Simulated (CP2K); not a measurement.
# SiS (SMILES [Si-]#[S+]) at PBE/DZVP-MOLOPT-SR-GTH (core potential)

Aim: the vertical ionisation energy of SiS at PBE/DZVP-MOLOPT-SR-GTH (core potential), from 2 runs. 

The calculation is run with CP2K 2026.2.

2 further runs of the same task are left out: 2 that didn't finish.

**What was measured.**

From NIST CCCBDB, for the gas: dipole moment 1.73 D.

How close the calculation comes is told below.

### Step 1. The molecule

SiS has 2 atoms, charge 0, and is taken as a singlet. SMILES: `[Si-]#[S+]`. The bond length is the measured one.

Bond lengths: Si1–S2 1.929 Å.

### Step 2. The energy at PBE/DZVP-MOLOPT-SR-GTH (core potential)

The input, mol.inp:

```
&FORCE_EVAL
    METHOD QUICKSTEP
    &DFT
        BASIS_SET_FILE_NAME BASIS_MOLOPT
        POTENTIAL_FILE_NAME GTH_POTENTIALS
        CHARGE 0
        MULTIPLICITY 1
        # Quickstep
        &QS
            METHOD GPW
            EPS_DEFAULT 1.0E-10
        &END
        # plane-wave cutoff in Ry
        &MGRID
            CUTOFF 400
            REL_CUTOFF 50
            NGRIDS 4
        &END
        &POISSON
            PERIODIC NONE
            POISSON_SOLVER MULTIPOLE
        &END
        # SCF settings
        &SCF
            SCF_GUESS ATOMIC
            EPS_SCF 1.0E-06
            MAX_SCF 30
            &OT ON
                MINIMIZER DIIS
                PRECONDITIONER FULL_SINGLE_INVERSE
            &END
            &OUTER_SCF
                EPS_SCF 1.0E-06
                MAX_SCF 5
            &END
        &END
        &XC
            &XC_FUNCTIONAL PBE
            &END
        &END
        # extra output
        &PRINT
            &MOMENTS
                PERIODIC F
                REFERENCE COM
                MAX_MOMENT 1
            &END
            &MO_CUBES
                NLUMO 3
                NHOMO -1
                WRITE_CUBE F
            &END
            &HIRSHFELD OFF
            &END
        &END
    &END
    &SUBSYS
        &CELL
            ABC [angstrom] 7 7 8.9
            PERIODIC NONE
        &END
        &COORD
            Si     0.000000     0.000000     0.000000
            S      0.000000     0.000000     1.929321
        &END
        &TOPOLOGY
            &CENTER_COORDINATES
            &END
        &END
        &KIND Si
            BASIS_SET DZVP-MOLOPT-SR-GTH-q4
            POTENTIAL GTH-PBE-q4
        &END
        &KIND S
            BASIS_SET DZVP-MOLOPT-SR-GTH-q6
            POTENTIAL GTH-PBE-q6
        &END
    &END
&END
&GLOBAL
    PROJECT_NAME mol
    RUN_TYPE ENERGY
    PRINT_LEVEL MEDIUM
&END
```

Command:

```bash
$ OMP_NUM_THREADS=1 cp2k.psmp mol.inp > mol.out
```

What it wrote, shortened:

```text
CP2K| version string:                                       CP2K version 2026.2
[...]
 GLOBAL| Method name                                                        CP2K
[...]
 GLOBAL| Run type                                                         ENERGY
[...]
 DFT| Spin restricted Kohn-Sham (RKS) calculation                            RKS
 DFT| Multiplicity                                                             1
[...]
 DFT| Charge                                                                   0
[...]
 FUNCTIONAL| PBE:
 QS| Method:                                                                 GPW
[...]
 QS| Density cutoff [a.u.]:                                                200.0
[...]
 QS| Relative density cutoff [a.u.]:                                        25.0
[...]
                             - Atoms:                                          2
[...]
                             - Spherical basis functions:                     26
[...]
 Number of electrons:                                                         10
[...]
     1 OT DIIS     0.80E-01    0.5     0.30933222       -13.4175634571 -1.34E+01
[...]
    25 OT DIIS     0.80E-01    0.5     0.00000074       -14.0967357022 -5.94E-11
  *** SCF run converged in    25 steps ***
[...]
  Overlap energy of the core charge distribution:               0.00000001349394
  Self energy of the core charge distribution:                -34.43754600875916
  Core Hamiltonian energy:                                      7.52351969777431
  Hartree energy:                                              16.15650965458069
  Exchange-correlation energy:                                 -3.33921905929174
  Total energy:                                               -14.09673570220196
[...]
                     Mulliken Population Analysis
 #  Atom  Element  Kind  Atomic population                           Net charge
       1     Si       1          3.952698                              0.047302
       2     S        2          6.047302                             -0.047302
 # Total charge                             10.000000                  0.000000
[...]
  Dipole moment [Debye]
    X=  0.4577451E-07 Y=  0.5976343E-05 Z= -0.1356356E+01  Total=      1.3563556
[...]
 HOMO - LUMO gap [eV] :    3.788434
 ENERGY| Total FORCE_EVAL ( QS ) energy [hartree]            -14.096735702201958
[...]
```

It took 13 s on 1 thread of Arm Neoverse V2, shared host; peak memory 0.44 GiB.

### Step 3. The doublet cation at the same level

The input, molecule.xyz:

```xyz
2

Si     0.000000     0.000000     0.000000
S      0.000000     0.000000     1.929321
```

The input, molecule.inp:

```
&GLOBAL
  PROJECT_NAME molecule
  RUN_TYPE ENERGY
  PRINT_LEVEL MEDIUM
&END

&FORCE_EVAL
  METHOD QUICKSTEP
  &DFT
    BASIS_SET_FILE_NAME BASIS_MOLOPT
    POTENTIAL_FILE_NAME GTH_POTENTIALS
    CHARGE 1
    MULTIPLICITY 2
    UNRESTRICTED_KOHN_SHAM T
    # Quickstep
    &QS
      METHOD GPW
      EPS_DEFAULT 1.0E-10
    &END
    &MGRID
      CUTOFF 400
      REL_CUTOFF 50
      NGRIDS 4
    &END
    &POISSON
      PERIODIC NONE
      POISSON_SOLVER MULTIPOLE
    &END
    &SCF
      SCF_GUESS ATOMIC
      EPS_SCF 1.0E-06
      MAX_SCF 30
      &OT ON
        MINIMIZER DIIS
        PRECONDITIONER FULL_SINGLE_INVERSE
      &END
      &OUTER_SCF
        EPS_SCF 1.0E-06
        MAX_SCF 10
      &END
    &END
    &XC
      &XC_FUNCTIONAL PBE
      &END
    &END
    &PRINT
      &MOMENTS
        PERIODIC F
        REFERENCE COM
        MAX_MOMENT 1
      &END
      &MO_CUBES
        NLUMO 5
        NHOMO -1
        WRITE_CUBE F
      &END
      &HIRSHFELD OFF
      &END
    &END
  &END
  &SUBSYS
    # vacuum box
    &CELL
      ABC [angstrom] 7 7 8.9
      PERIODIC NONE
    &END
    &TOPOLOGY
      COORD_FILE_NAME molecule.xyz
      COORD_FILE_FORMAT XYZ
      &CENTER_COORDINATES
      &END
    &END
    &KIND Si
      BASIS_SET DZVP-MOLOPT-SR-GTH-q4
      POTENTIAL GTH-PBE-q4
    &END
    &KIND S
      BASIS_SET DZVP-MOLOPT-SR-GTH-q6
      POTENTIAL GTH-PBE-q6
    &END
  &END
&END
```

Command:

```bash
$ OMP_NUM_THREADS=1 cp2k.psmp -i molecule.inp -o molecule.out
```

What it wrote, shortened:

```text
CP2K| version string:                                       CP2K version 2026.2
[...]
 GLOBAL| Method name                                                        CP2K
[...]
 GLOBAL| Run type                                                         ENERGY
[...]
 DFT| Spin unrestricted (spin-polarized) Kohn-Sham calculation               UKS
 DFT| Multiplicity                                                             2
[...]
 DFT| Charge                                                                   1
[...]
 FUNCTIONAL| PBE:
 QS| Method:                                                                 GPW
[...]
 QS| Density cutoff [a.u.]:                                                200.0
[...]
 QS| Relative density cutoff [a.u.]:                                        25.0
[...]
                             - Atoms:                                          2
[...]
                             - Spherical basis functions:                     26
[...]
 Number of electrons:                                                          5
[...]
     1 OT DIIS     0.80E-01    0.7     0.17921771       -13.0384199382 -1.30E+01
[...]
    22 OT DIIS     0.80E-01    0.8     0.00000050       -13.7278366126 -1.34E-10
  *** SCF run converged in    22 steps ***
[...]
  Overlap energy of the core charge distribution:               0.00000001349394
  Self energy of the core charge distribution:                -34.43754600875916
  Core Hamiltonian energy:                                      7.13870075450633
  Hartree energy:                                              16.61131344413753
  Exchange-correlation energy:                                 -3.04030481602600
  Total energy:                                               -13.72783661264736
[...]
                     Mulliken Population Analysis
 #  Atom  Element  Kind  Atomic population (alpha,beta) Net charge  Spin moment
       1     Si       1         2.029598     1.400026     0.570376     0.629571
       2     S        2         2.970402     2.599974     0.429624     0.370429
 # Total charge and spin        5.000000     4.000000     1.000000     1.000000
[...]
  Dipole moment [Debye]
    X=  0.5640887E-04 Y=  0.2315096E-04 Z= -0.3307701E+01  Total=      3.3077006
[...]
 HOMO - LUMO gap [eV] :    0.494681
 ENERGY| Total FORCE_EVAL ( QS ) energy [hartree]            -13.727836612647362
[...]
```

Wall time 41 s (1 thread of Arm Neoverse V2, shared host); peak memory 0.54 GiB.

### Step 4. Results

Level: PBE/DZVP-MOLOPT-SR-GTH (core potential).

```
                                          quantity         value
                         singlet SiS: total energy  -14.09674 Eh
                        singlet SiS: dipole moment        1.36 D
                          singlet SiS: HOMO energy      -6.44 eV
                          singlet SiS: LUMO energy      -2.65 eV
                        singlet SiS: HOMO–LUMO gap       3.79 eV
                      doublet cation: total energy  -13.72784 Eh
doublet cation: HOMO energy (highest over α and β)     -14.01 eV
 doublet cation: LUMO energy (lowest over α and β)     -13.52 eV
                              doublet cation: ⟨S²⟩         0.757
vertical ionisation energy (to the doublet cation)     10.038 eV
```

The vertical ionisation energy comes to 10.04 eV (231 kcal/mol). −ε(HOMO) before ionisation, 6.44 eV, is 3.60 eV below this ionisation energy. At PBE/DZVP-MOLOPT-SR-GTH: The measured dipole moment is 1.73 D (NIST CCCBDB); the computed value is 0.37 D (22 %) too low.
